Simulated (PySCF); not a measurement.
# SiO2 (silicon dioxide molecule): CAM-B3LYP/cc-pVTZ

What is the energy change on altering one bond length of SiO2 (silicon dioxide molecule) at CAM-B3LYP/cc-pVTZ? 

The calculation is run with PySCF 2.14.0.

4 further runs of the same task are left out: 4 set aside as unsound or not needed.

### 1 The system as given

SiO2: 3 atoms, total charge 0, spin state singlet. As SMILES, `O=[Si]=O`. The shape is that of a GFN2-xTB optimisation.

Bond lengths: O1–Si2 1.491 Å, Si2–O3 1.491 Å. Angles: O1–Si2–O3 179.9°.

### 2 The energy at CAM-B3LYP/cc-pVTZ

calc.py

```python
# O=[Si]=O
from pyscf import gto, dft

mol = gto.M(
    atom='''
O      1.306235     2.300345     0.970828
Si    -0.001380     0.000831    -0.000302
O     -1.304875    -2.301195    -0.970526
''',
    max_memory=1860,
    unit='bohr',
    basis='cc-pvtz',
    verbose=3,
)

ks = dft.RKS(mol)
ks.xc = 'cam-b3lyp'
ks.conv_tol = 1e-10
ks.grids.level = 5
ks.kernel()
if not ks.converged:
    ks = ks.newton().run(ks.mo_coeff, ks.mo_occ)

e_tot = ks.e_tot
print('Final energy', e_tot)
```

On the command line:

```console
$ OMP_NUM_THREADS=1 python calc.py
```

The log of the run:

```text
converged SCF energy = -439.973245040328
Final energy -439.9732450403278
```

It took 14 s on 1 thread of Arm Neoverse V2, shared host; peak memory 0.46 GiB.

### 3 The distorted shape, same level

run.py

```python
from pyscf import gto, dft

mol = gto.M(
    atom='''
O      1.698488     2.990140     1.262142
Si    -0.001380     0.000831    -0.000302
O     -1.304875    -2.301195    -0.970526
''',
    max_memory=1860,
    spin=0,
    basis='cc-pvtz',
    verbose=4,
    unit='bohr',
)

mf = dft.RKS(mol, xc='cam-b3lyp')
mf.grids.level = 5
mf.conv_tol = 1e-10
mf.kernel()
if not mf.converged:
    mf = mf.newton().run(mf.mo_coeff, mf.mo_occ)

e_final = mf.e_tot
print('E(%s) = %.9f' % ('CAM-B3LYP', e_final))
```

On the command line:

```console
$ OMP_NUM_THREADS=1 python run.py
```

The log of the run:

```text
PySCF version 2.14.0

[INPUT] num. atoms = 3
[INPUT] num. electrons = 30
[INPUT] charge = 0
[INPUT] spin (= nelec alpha-beta = 2S) = 0
[INPUT] symmetry False subgroup None
[INPUT] Mole.unit = bohr
[INPUT] Symbol           X                Y                Z      unit          X                Y                Z       unit  Magmom
[INPUT]  1 O      0.898801142621   1.582313945460   0.667896783345 AA    1.698488000000   2.990140000000   1.262142000000 Bohr   0.0
[INPUT]  2 Si    -0.000730264551   0.000439746262  -0.000159811518 AA   -0.001380000000   0.000831000000  -0.000302000000 Bohr   0.0
[INPUT]  3 O     -0.690510113099  -1.217739951883  -0.513580241805 AA   -1.304875000000  -2.301195000000  -0.970526000000 Bohr   0.0

nuclear repulsion = 80.1970315265933
number of shells = 27
number of NR pGTOs = 143
number of NR cGTOs = 94
basis = cc-pvtz
ecp = {}

******** <class 'pyscf.dft.rks.RKS'> ********
method = RKS
initial guess = minao
damping factor = 0
level_shift factor = 0
DIIS = <class 'pyscf.scf.diis.CDIIS'>
diis_start_cycle = 1
diis_space = 8
diis_damp = 0
SCF conv_tol = 1e-10
SCF conv_tol_grad = None
SCF max_cycles = 50
direct_scf = True
direct_scf_tol = 1e-13
XC library pyscf.dft.libxc version 7.0.0
    S. Lehtola, C. Steigemann, M. J.T. Oliveira, and M. A.L. Marques.,  SoftwareX 7, 1–5 (2018)
XC functionals = cam-b3lyp
    T. Yanai, D. P. Tew, and N. C. Handy.,  Chem. Phys. Lett. 393, 51 (2004)
radial grids:
    Treutler-Ahlrichs [JCP 102, 346 (1995); DOI:10.1063/1.469408] (M4) radial grids

becke partition: Becke, JCP 88, 2547 (1988); DOI:10.1063/1.454033
pruning grids: <function nwchem_prune>
grids dens level: 5
symmetrized grids: False
atomic radii adjust function: <function treutler_atomic_radii_adjust>
small_rho_cutoff = 0
Set gradient conv threshold to 1e-05
Initial guess from minao.
tot grids = 129512
init E= -439.755070675539
  HOMO = -0.412072570216648  LUMO = -0.218101686270725  gap/eV = 5.27822
cycle= 1 E= -439.506001012295  delta_E= 0.249  |g|= 1.29  |ddm|= 1.59
  HOMO = -0.182372792347079  LUMO = -0.0407336442124304  gap/eV = 3.85420
cycle= 2 E= -437.490520614497  delta_E= 2.02  |g|= 3.14  |ddm|= 1.93
  HOMO = -0.367241127009773  LUMO = -0.135447185459903  gap/eV = 6.30743
cycle= 3 E= -439.731947445329  delta_E= -2.24  |g|= 0.844  |ddm|= 1.52
  HOMO = -0.346867780908101  LUMO = -0.123185645258781  gap/eV = 6.08670
cycle= 4 E= -439.869878918944  delta_E= -0.138  |g|= 0.218  |ddm|= 0.425
  HOMO = -0.369316050198859  LUMO = -0.122726432420384  gap/eV = 6.71005
cycle= 5 E= -439.878000861094  delta_E= -0.00812  |g|= 0.0535  |ddm|= 0.0786
  HOMO = -0.376952593649211  LUMO = -0.120408834204374  gap/eV = 6.98091
cycle= 6 E= -439.878820230826  delta_E= -0.000819  |g|= 0.0077  |ddm|= 0.0343
  HOMO = -0.377807588179036  LUMO = -0.120421523142806  gap/eV = 7.00383
cycle= 7 E= -439.878873455409  delta_E= -5.32e-05  |g|= 0.00223  |ddm|= 0.0137
  HOMO = -0.377716149762136  LUMO = -0.120185747621957  gap/eV = 7.00776
cycle= 8 E= -439.878880704468  delta_E= -7.25e-06  |g|= 0.000643  |ddm|= 0.00571
  HOMO = -0.377832271548092  LUMO = -0.120255837080609  gap/eV = 7.00901
cycle= 9 E= -439.878881510343  delta_E= -8.06e-07  |g|= 0.000117  |ddm|= 0.00253
  HOMO = -0.377834280763939  LUMO = -0.120248112291023  gap/eV = 7.00928
cycle= 10 E= -439.878881514772  delta_E= -4.43e-09  |g|= 2.64e-05  |ddm|= 0.000117
  HOMO = -0.377837592374526  LUMO = -0.120249443895332  gap/eV = 7.00933
cycle= 11 E= -439.878881514972  delta_E= -2e-10  |g|= 7.46e-06  |ddm|= 1.94e-05
  HOMO = -0.377837858256655  LUMO = -0.120249050152616  gap/eV = 7.00935
cycle= 12 E= -439.878881515007  delta_E= -3.52e-11  |g|= 2.1e-06  |ddm|= 1.11e-05
  HOMO = -0.377838005730346  LUMO = -0.120249067419145  gap/eV = 7.00935
Extra cycle  E= -439.878881515006  delta_E= 1.59e-12  |g|= 4.12e-06  |ddm|= 2.56e-06
converged SCF energy = -439.878881515006
E(CAM-B3LYP) = -439.878881515
```

Run time: 15 s. Hardware: 1 thread of Arm Neoverse V2, shared host; peak memory 0.46 GiB.

### 4 Outcome

At CAM-B3LYP/cc-pVTZ:

| quantity | value |
| --- | --- |
| first shape: total energy | -439.97325 Eh |
| first shape: dipole moment | 0.01 D |
| first shape: HOMO energy | -11.33 eV |
| first shape: LUMO energy | -2.18 eV |
| first shape: HOMO–LUMO gap | 9.15 eV |
| distorted shape: total energy | -439.87888 Eh |
| distorted shape: dipole moment | 0.89 D |
| distorted shape: HOMO energy | -10.28 eV |
| distorted shape: LUMO energy | -3.27 eV |
| distorted shape: HOMO–LUMO gap | 7.01 eV |
| energy change with the O1–Si2 bond stretched from 1.491 to 1.938 Å | 2.568 eV |

With the O1–Si2 bond stretched from 1.491 to 1.938 Å the energy rises by 2.57 eV (248 kJ/mol). The first shape isn't relaxed at this level, so the change isn't measured from a minimum. Mulliken charges (first shape) run from -0.38 on O1 to +0.75 on Si2; they depend strongly on the basis. Mulliken charges (distorted shape) run from -0.45 on O1 to +0.78 on Si2; they depend strongly on the basis.
